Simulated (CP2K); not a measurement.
# HF/3-21G run of C3H5Cl (SMILES C/C=C/Cl)

What is the energy change on altering one bond length of C3H5Cl at HF/3-21G? 

Program for the calculation: CP2K 2026.2.

2 further runs of the same task are left out: 2 set aside as unsound or not needed.

**What was measured.**

NIST CCCBDB quotes, for the gas: dipole moment 1.97 D.

The runs below are set against these values where they give the same quantity.

## Step 1: The system as given

C3H5Cl: 9 atoms, total charge 0, spin state singlet. As SMILES, `C/C=C/Cl`. The shape is that of a PBE0-D4/def2-TZVP optimisation.

Bond lengths: C1–C2 1.489 Å, C2–C3 1.323 Å, C3–Cl4 1.723 Å, C1–H5 1.094 Å, C1–H6 1.091 Å, C1–H7 1.094 Å, C2–H8 1.086 Å, C3–H9 1.083 Å. Some angles: C1–C2–C3 123.3°, C2–C3–Cl4 123.4°, C1–C2–H8 117.8°, C3–C2–H8 118.8°, C2–C1–H5 110.9°, C2–C1–H6 111.7°, C2–C1–H7 110.9°, C2–C3–H9 123.5°, Cl4–C3–H9 113.2°, H5–C1–H6 108.2°.

## Step 2: The energy at HF/3-21G

Contents of molecule.xyz:

```xyz
9

C      0.174030     1.081720    -0.481760
C      0.079560    -0.394680    -0.311190
C     -0.271700    -0.974230     0.824660
Cl    -0.380880    -2.682470     1.023190
H     -0.499480     1.426620    -1.272190
H     -0.080490     1.611010     0.438130
H      1.185800     1.376040    -0.776810
H      0.312930    -1.019920    -1.168380
H     -0.519780    -0.424080     1.724330
```

Contents of gas.inp:

```
&GLOBAL
   PROJECT_NAME gas
   RUN_TYPE ENERGY
   PRINT_LEVEL MEDIUM
&END GLOBAL
&FORCE_EVAL
   METHOD Quickstep
   &DFT
      BASIS_SET_FILE_NAME ./3_21g.basis
      POTENTIAL_FILE_NAME POTENTIAL
      # Quickstep
      &QS
         METHOD GAPW
         EPS_DEFAULT 1.0E-10
      &END QS
      # real-space grids
      &MGRID
         CUTOFF 280
         REL_CUTOFF 50
         NGRIDS 4
      &END MGRID
      &POISSON
         PERIODIC NONE
         POISSON_SOLVER MULTIPOLE
      &END POISSON
      &SCF
         SCF_GUESS ATOMIC
         EPS_SCF 1.0E-07
         MAX_SCF 100
         ADDED_MOS 5
         &DIAGONALIZATION
            ALGORITHM STANDARD
         &END DIAGONALIZATION
         &MIXING
            METHOD DIRECT_P_MIXING
            ALPHA 0.4
         &END MIXING
      &END SCF
      &XC
         &XC_FUNCTIONAL NONE
         &END XC_FUNCTIONAL
         &HF
            FRACTION 1
            &SCREENING
               EPS_SCHWARZ 1.0E-10
            &END SCREENING
            &MEMORY
               MAX_MEMORY 1050
            &END MEMORY
         &END HF
      &END XC
      &PRINT
         &MOMENTS
            PERIODIC F
            REFERENCE COM
            MAX_MOMENT 1
         &END MOMENTS
         &MO ON
            ENERGIES T
            OCCUPATION_NUMBERS T
            NDIGITS 6
            &EACH
               QS_SCF 0
            &END EACH
            ADD_LAST NUMERIC
         &END MO
         &LOWDIN ON
         &END LOWDIN
         &HIRSHFELD OFF
         &END HIRSHFELD
      &END PRINT
   &END DFT
   # atoms, cell and kinds
   &SUBSYS
      &CELL
         ABC 8.7 11.3 10
         PERIODIC NONE
      &END CELL
      &TOPOLOGY
         COORD_FILE_NAME molecule.xyz
         COORD_FILE_FORMAT XYZ
         &CENTER_COORDINATES
         &END CENTER_COORDINATES
      &END TOPOLOGY
      &KIND C
         BASIS_SET 3-21G
         POTENTIAL ALL
         LEBEDEV_GRID 194
         RADIAL_GRID 100
      &END KIND
      &KIND Cl
         BASIS_SET 3-21G
         POTENTIAL ALL
         LEBEDEV_GRID 194
         RADIAL_GRID 100
      &END KIND
      &KIND H
         BASIS_SET 3-21G
         POTENTIAL ALL
         LEBEDEV_GRID 194
         RADIAL_GRID 100
      &END KIND
   &END SUBSYS
&END FORCE_EVAL
```

On the command line:

```bash
$ OMP_NUM_THREADS=1 cp2k.psmp -i gas.inp > gas.out 2>&1
```

Output:

```text
CP2K| version string:                                       CP2K version 2026.2
[...]
 GLOBAL| Method name                                                        CP2K
[...]
 GLOBAL| Run type                                                         ENERGY
[...]
 DFT| Spin restricted Kohn-Sham (RKS) calculation                            RKS
 DFT| Multiplicity                                                             1
[...]
 DFT| Charge                                                                   0
[...]
 QS| Method:                                                                GAPW
[...]
 QS| Density cutoff [a.u.]:                                                140.0
[...]
 QS| Relative density cutoff [a.u.]:                                        25.0
[...]
                             - Atoms:                                          9
[...]
                             - Spherical basis functions:                     50
[...]
 Number of electrons:                                                         40
[...]
     1 P_Mix/Diag. 0.40E+00    0.8     0.50970050      -574.4497697386 -5.74E+02
[...]
    17 DIIS/Diag.  0.42E-07    0.3     0.00000001      -573.1351069535  1.14E-13
  *** SCF run converged in    17 steps ***
[...]
  Overlap energy of the core charge distribution:               0.00001045398423
  Self energy of the core charge distribution:               -293.23303604820990
  Core Hamiltonian energy:                                   -282.44882271212617
  Hartree energy:                                              93.30980403219810
  Exchange-correlation energy:                                  0.00000000000000
  Hartree-Fock Exchange energy:                               -44.76726123776800
[...]
                     Mulliken Population Analysis
 #  Atom  Element  Kind  Atomic population                           Net charge
       1     C        1          6.623604                             -0.623604
       2     C        1          6.170565                             -0.170565
       3     C        1          6.502539                             -0.502539
       4     Cl       2         16.904875                              0.095125
       5     H        3          0.774252                              0.225748
       6     H        3          0.780848                              0.219152
       7     H        3          0.773418                              0.226582
       8     H        3          0.746750                              0.253250
       9     H        3          0.723150                              0.276850
 # Total charge                             40.000000                 -0.000000
[...]
  Dipole moment [Debye]
    X=  0.2949069E+00 Y=  0.2437849E+01 Z= -0.7427761E+00  Total=      2.5655010
 ENERGY| Total FORCE_EVAL ( QS ) energy [hartree]           -573.135106953505556
[...]
```

Wall time 6 s (1 thread of Arm Neoverse V1, shared host); peak memory 0.53 GiB.

## Step 3: The distorted shape

Contents of molecule.xyz:

```xyz
9

C      0.595531     1.777162    -1.844744
C      0.501061     0.300762    -1.674174
C     -0.271700    -0.974230     0.824660
Cl    -0.380880    -2.682470     1.023190
H     -0.077979     2.122062    -2.635174
H      0.341011     2.306452    -0.924854
H      1.607301     2.071482    -2.139794
H      0.734431    -0.324478    -2.531364
H     -0.519780    -0.424080     1.724330
```

Contents of gas.inp:

```
&global
  project_name gas
  run_type ENERGY
  print_level MEDIUM
&end global

&force_eval
  method QUICKSTEP
  &dft
    basis_set_file_name ./3_21g.basis
    potential_file_name POTENTIAL
    charge 0
    multiplicity 1
    &qs
      method GAPW
      eps_default 1.0E-10
    &end qs
    &mgrid
      cutoff 280
      rel_cutoff 50
      ngrids 4
    &end mgrid
    # cluster boundary conditions
    &poisson
      periodic NONE
      poisson_solver MULTIPOLE
    &end poisson
    # SCF settings
    &scf
      scf_guess ATOMIC
      eps_scf 1.0E-07
      max_scf 100
      added_mos 3
      &diagonalization
        algorithm STANDARD
      &end diagonalization
      &mixing
        method DIRECT_P_MIXING
        alpha 0.4
      &end mixing
    &end scf
    &xc
      &xc_functional NONE
      &end xc_functional
      &hf
        fraction 1
        &screening
          eps_schwarz 1.0E-10
          screen_on_initial_p F
        &end screening
        &interaction_potential
          potential_type COULOMB
        &end interaction_potential
        &memory
          max_memory 1050
        &end memory
      &end hf
    &end xc
    # extra output
    &print
      &moments
        periodic F
        reference COM
        max_moment 1
      &end moments
      &mo ON
        energies T
        occupation_numbers T
        ndigits 6
        &each
          qs_scf 0
        &end each
        add_last NUMERIC
      &end mo
      &lowdin ON
      &end lowdin
      &hirshfeld OFF
      &end hirshfeld
    &end print
  &end dft
  &subsys
    &cell
      abc [angstrom] 9.1 12 11.4
      periodic NONE
    &end cell
    &topology
      coord_file_name molecule.xyz
      coord_file_format XYZ
      &center_coordinates
      &end center_coordinates
    &end topology
    &kind C
      basis_set 3-21G
      potential ALL
      lebedev_grid 194
      radial_grid 100
    &end kind
    &kind Cl
      basis_set 3-21G
      potential ALL
      lebedev_grid 194
      radial_grid 100
    &end kind
    &kind H
      basis_set 3-21G
      potential ALL
      lebedev_grid 194
      radial_grid 100
    &end kind
  &end subsys
&end force_eval
```

On the command line:

```bash
$ OMP_NUM_THREADS=1 cp2k.psmp gas.inp > gas.out
```

Output, cut to the lines that bear on the results:

```text
CP2K| version string:                                       CP2K version 2026.2
[...]
 GLOBAL| Method name                                                        CP2K
[...]
 GLOBAL| Run type                                                         ENERGY
[...]
 DFT| Spin restricted Kohn-Sham (RKS) calculation                            RKS
 DFT| Multiplicity                                                             1
[...]
 DFT| Charge                                                                   0
[...]
 QS| Method:                                                                GAPW
[...]
 QS| Density cutoff [a.u.]:                                                140.0
[...]
 QS| Relative density cutoff [a.u.]:                                        25.0
[...]
                             - Atoms:                                          9
[...]
                             - Spherical basis functions:                     50
[...]
 Number of electrons:                                                         40
[...]
     1 P_Mix/Diag. 0.40E+00    0.8     0.43516221      -573.4148215226 -5.73E+02
[...]
    25 DIIS/Diag.  0.31E-06    0.3     0.00000007      -572.8291063221  3.41E-13
  *** SCF run converged in    25 steps ***
[...]
  Overlap energy of the core charge distribution:               0.00000462077989
  Self energy of the core charge distribution:               -293.23303604820990
  Core Hamiltonian energy:                                   -282.80806620487641
  Hartree energy:                                              93.98260078689771
  Exchange-correlation energy:                                  0.00000000000000
  Hartree-Fock Exchange energy:                               -44.64917521017306
[...]
                     Mulliken Population Analysis
 #  Atom  Element  Kind  Atomic population                           Net charge
       1     C        1          6.762181                             -0.762181
       2     C        1          6.060227                             -0.060227
       3     C        1          6.223348                             -0.223348
       4     Cl       2         16.978034                              0.021966
[...]
  Dipole moment [Debye]
    X=  0.1081457E+00 Y=  0.2141492E+01 Z= -0.1656099E+00  Total=      2.1506067
 ENERGY| Total FORCE_EVAL ( QS ) energy [hartree]           -572.829106322116104
[...]
```

Wall time 9.6 s (1 thread of Arm Neoverse V1, shared host); peak memory 0.62 GiB.

## Step 4: Outcome

Level: HF/3-21G.

| quantity | value |
| --- | --- |
| first shape: total energy | -573.13511 Eh |
| first shape: dipole moment | 2.57 D |
| first shape: HOMO energy | -9.74 eV |
| first shape: LUMO energy | 4.54 eV |
| first shape: HOMO–LUMO gap | 14.29 eV |
| distorted shape: total energy | -572.82911 Eh |
| distorted shape: dipole moment | 2.15 D |
| distorted shape: HOMO energy | -7.45 eV |
| distorted shape: LUMO energy | 1.99 eV |
| distorted shape: HOMO–LUMO gap | 9.44 eV |
| energy change with the C2–C3 bond stretched from 1.323 to 2.910 Å | 8.327 eV |

**Reading.** One bond (distorted shape) is far stretched, which a spin-restricted single reference describes badly; a broken-symmetry solution may lie lower. With the C2–C3 bond stretched from 1.323 to 2.910 Å the energy rises by 8.33 eV (803 kJ/mol). The first shape isn't relaxed at this level, so the change isn't measured from a minimum. A restricted reference can't describe the breaking bond well at this length. Experiment gives 1.97 D for the dipole moment (NIST CCCBDB), so the computed value is 0.60 D (30 %) too high.
